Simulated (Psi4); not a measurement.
# C2H6S (dimethyl sulfide): PBE0/cc-pVDZ

Aim: the vertical ionisation energy of C2H6S (dimethyl sulfide) at PBE0/cc-pVDZ, from 2 runs. 

Program for the calculation: Psi4 1.11.

1 further run of the same task is left out (set aside as unsound or not needed).

**The experiment to reproduce.**

From NIST CCCBDB, for the gas: dipole moment 1.5 D.

How close the calculation comes is told below.

## Step 1: The molecule

C2H6S has 9 atoms, charge 0, and is taken as a singlet. As SMILES, `CSC`. The shape is that of a PBE0-D4/def2-TZVP optimisation.

Bond lengths: C1–S2 1.795 Å, S2–C3 1.795 Å, C1–H4 1.092 Å, C1–H5 1.090 Å, C1–H6 1.092 Å, C3–H7 1.092 Å, C3–H8 1.090 Å, C3–H9 1.092 Å. Some angles: C1–S2–C3 99.4°, S2–C1–H4 111.2°, S2–C1–H5 107.2°, S2–C1–H6 111.2°, S2–C3–H7 111.2°, S2–C3–H8 107.2°, S2–C3–H9 111.2°, H4–C1–H5 108.7°, H4–C1–H6 109.7°, H5–C1–H6 108.7°.

## Step 2: Energy and forces at PBE0/cc-pVDZ

Contents of input.json:

```json
{
 "schema_name": "qcschema_input",
 "schema_version": 1,
 "molecule": {
  "schema_name": "qcschema_molecule",
  "schema_version": 2,
  "symbols": ["C", "S", "C", "H", "H", "H", "H", "H", "H"],
  "geometry": [-0.89743094, 1.97835428, -1.38422439, 1.56185864, -0.35035522, -1.57981104, 0.98757087, -2.00953476, 1.32299726, -2.76145679, 1.09452937, -1.33546945, -0.76477216, 3.14828372, -3.0753403, -0.65649086, 3.18248777, 0.27419926, -0.8962971, -2.85121878, 1.34265041, 2.38634615, -3.51734724, 1.45017583, 1.20810191, -0.76307141, 2.95269707],
  "molecular_charge": 0,
  "molecular_multiplicity": 1,
  "fix_symmetry": "c1",
  "fix_com": true,
  "fix_orientation": true
 },
 "driver": "gradient",
 "model": {
  "method": "pbe0",
  "basis": "cc-pVDZ"
 },
 "keywords": {
  "puream": true,
  "e_convergence": 1e-09,
  "d_convergence": 1e-08,
  "scf_type": "pk",
  "dft_radial_points": 99,
  "dft_spherical_points": 590,
  "scf_properties": ["DIPOLE", "MAYER_INDICES", "WIBERG_LOWDIN_INDICES"]
 }
}
```

Run with:

```bash
$ psi4 --qcschema input.json -n 1 --memory 1600MB
```

stdout:

```text
[...]
  Running in c1 symmetry.
[...]
  Nuclear repulsion =  111.397065927313164
[...]
  Multiplicity = 1
[...]
  Nalpha       = 17
  Nbeta        = 17
[...]
    Number of basis functions: 76
[...]
   @RKS iter   1:  -477.54926525383189   -2.12960e-01   8.52000e-03 ADIIS/DIIS
[...]
   @RKS iter  10:  -477.77269932235072   -3.41061e-13   8.29948e-09 DIIS
[...]
    Orbital Energies [Eh]
    ---------------------
    Doubly Occupied:
       1A    -89.021043     2A    -10.253018     3A    -10.252996
       4A     -7.990070     5A     -5.927702     6A     -5.923807
       7A     -5.916636     8A     -0.822178     9A     -0.725824
      10A     -0.611129    11A     -0.453311    12A     -0.451091
      13A     -0.436660    14A     -0.417401    15A     -0.373223
      16A     -0.320461    17A     -0.224891
[...]
  @RKS Final Energy:  -477.77269932235072
   => Energetics <=
    Nuclear Repulsion Energy =            111.3970659273131645
    One-Electron Energy =                -877.3934230843842670
    Two-Electron Energy =                 317.4007487388428217
    DFT Exchange-Correlation Energy =     -29.1770909041224265
    Empirical Dispersion Energy =           0.0000000000000000
    VV10 Nonlocal Energy =                  0.0000000000000000
    Total Energy =                       -477.7726993223507179
[...]
 Multipole Moments:
 ------------------------------------------------------------------------------------
     Multipole            Electronic (a.u.)      Nuclear  (a.u.)        Total (a.u.)
 ------------------------------------------------------------------------------------
 L = 1.  Multiply by 2.5417464519 to convert [e a0] to [Debye]
 Dipole X            :        -24.4679027           24.0460090           -0.4218937
 Dipole Y            :          5.5921850           -5.4991030            0.0930821
 Dipole Z            :         24.4663208          -24.0354266            0.4308942
 Magnitude           :                                                    0.6101872
[...]
  -Total Gradient:
     Atom            X                  Y                   Z
    ------   -----------------  -----------------  -----------------
       1       -0.000654226865     0.000703669500    -0.000082714917
       2       -0.005002934823     0.001096140951     0.005108298097
       3       -0.000081048486    -0.000559315884     0.000779233403
       4        0.005648783459     0.002423184482    -0.000123876828
       5       -0.000359358582    -0.003328659095     0.004784878442
       6       -0.000547648285    -0.003709584124    -0.004844525867
       7        0.005586018612     0.002626124030    -0.000256556076
       8       -0.003956880837     0.004275403268    -0.000377170900
       9       -0.000636835769    -0.003526050342    -0.004983348056
[...]
```

It took 34 s on 1 thread of AMD EPYC 7R43 (Zen 3), shared host; peak memory 0.91 GiB.

## Step 3: The doublet cation

Contents of job.json:

```json
{
 "schema_name": "qcschema_input",
 "schema_version": 1,
 "molecule": {
  "schema_name": "qcschema_molecule",
  "schema_version": 2,
  "symbols": ["C", "S", "C", "H", "H", "H", "H", "H", "H"],
  "geometry": [-0.89743094, 1.97835428, -1.38422439, 1.56185864, -0.35035522, -1.57981104, 0.98757087, -2.00953476, 1.32299726, -2.76145679, 1.09452937, -1.33546945, -0.76477216, 3.14828372, -3.0753403, -0.65649086, 3.18248777, 0.27419926, -0.8962971, -2.85121878, 1.34265041, 2.38634615, -3.51734724, 1.45017583, 1.20810191, -0.76307141, 2.95269707],
  "molecular_charge": 1,
  "molecular_multiplicity": 2,
  "fix_symmetry": "c1",
  "fix_com": true,
  "fix_orientation": true
 },
 "driver": "gradient",
 "model": {
  "method": "pbe0",
  "basis": "cc-pVDZ"
 },
 "keywords": {
  "reference": "uks",
  "puream": true,
  "e_convergence": 1e-09,
  "d_convergence": 1e-08,
  "scf_type": "pk",
  "dft_radial_points": 99,
  "dft_spherical_points": 590,
  "maxiter": 200,
  "scf_properties": ["MULLIKEN_CHARGES", "DIPOLE", "QUADRUPOLE"]
 }
}
```

Run with:

```bash
$ psi4 --qcschema job.json -n 1 --memory 1600MB
```

stdout, shortened:

```text
[...]
  Running in c1 symmetry.
[...]
  Nuclear repulsion =  111.397065927313164
[...]
  Multiplicity = 2
[...]
  Nalpha       = 17
  Nbeta        = 16
[...]
    Number of basis functions: 76
[...]
   @UKS iter   1:  -477.24935451037925    8.69512e-02   8.36708e-03 DIIS/ADIIS
[...]
   @UKS iter  12:  -477.45791902857502   -1.42109e-11   7.42874e-09 DIIS
[...]
   @S^2 Observed:                7.543263240E-01
[...]
  @UKS Final Energy:  -477.45791902857502
   => Energetics <=
    Nuclear Repulsion Energy =            111.3970659273131645
    One-Electron Energy =                -868.0428511298782723
    Two-Electron Energy =                 308.1168963342980760
    DFT Exchange-Correlation Energy =     -28.9290301603080273
    Empirical Dispersion Energy =           0.0000000000000000
    VV10 Nonlocal Energy =                  0.0000000000000000
    Total Energy =                       -477.4579190285750201
[...]
 Multipole Moments:
[...]
  Mulliken Charges: (a.u.)
   Center  Symbol    Alpha    Beta     Spin     Total
       1     C     3.09640  3.12769 -0.03130 -0.22409
       2     S     8.22152  7.29773  0.92379  0.48075
       3     C     3.09639  3.12768 -0.03129 -0.22407
       4     H     0.43600  0.40096  0.03503  0.16304
       5     H     0.42086  0.42152 -0.00066  0.15762
       6     H     0.43599  0.40096  0.03503  0.16306
       7     H     0.43600  0.40097  0.03504  0.16303
       8     H     0.42086  0.42152 -0.00066  0.15762
       9     H     0.43599  0.40097  0.03503  0.16304
   Total alpha = 17.00000, Total beta = 16.00000, Total charge =  1.00000
[...]
  -Total Gradient:
     Atom            X                  Y                   Z
    ------   -----------------  -----------------  -----------------
       1       -0.007233850138    -0.003005951234     0.013331183683
       2        0.014997929787    -0.003314952137    -0.015317471712
       3       -0.012113832345     0.007250320136     0.006366170197
       4        0.004786308629     0.007581635527    -0.002127999873
       5       -0.001182151273    -0.002990688253     0.005421693323
       6       -0.003528808753    -0.000653724290    -0.008468214512
       7        0.008612141500    -0.000437882983     0.003324887205
       8       -0.004613224048     0.004264475806     0.000497875587
       9        0.000271473834    -0.008692345839    -0.003024027939
[...]
```

It took 45 s on 1 thread of AMD EPYC 7R43 (Zen 3), shared host; peak memory 0.91 GiB.

## Step 4: Results

Level: PBE0/cc-pVDZ.

```
                                          quantity          value
                       singlet C2H6S: total energy  -477.77270 Eh
                      singlet C2H6S: dipole moment         1.55 D
                        singlet C2H6S: HOMO energy       -6.12 eV
                        singlet C2H6S: LUMO energy        1.55 eV
                      singlet C2H6S: HOMO–LUMO gap        7.67 eV
           singlet C2H6S: largest force on an atom     0.372 eV/Å
                      doublet cation: total energy  -477.45792 Eh
doublet cation: HOMO energy (highest over α and β)      -14.94 eV
 doublet cation: LUMO energy (lowest over α and β)      -10.92 eV
                              doublet cation: ⟨S²⟩          0.754
          doublet cation: largest force on an atom     1.115 eV/Å
vertical ionisation energy (to the doublet cation)       8.566 eV
```

In words: Removing an electron at fixed nuclei costs 8.57 eV (198 kcal/mol). The largest force (singlet C2H6S) is 0.37 eV/Å: the shape isn't a stationary point for this species at this level. −ε(HOMO) before ionisation, 6.12 eV, is 2.45 eV below this ionisation energy. At PBE0/cc-pVDZ: Experiment gives 1.50 D for the dipole moment (NIST CCCBDB), so the computed value is 0.05 D (3 %) too high. Mulliken charges (doublet cation) run from -0.22 on C1 to +0.48 on S2.
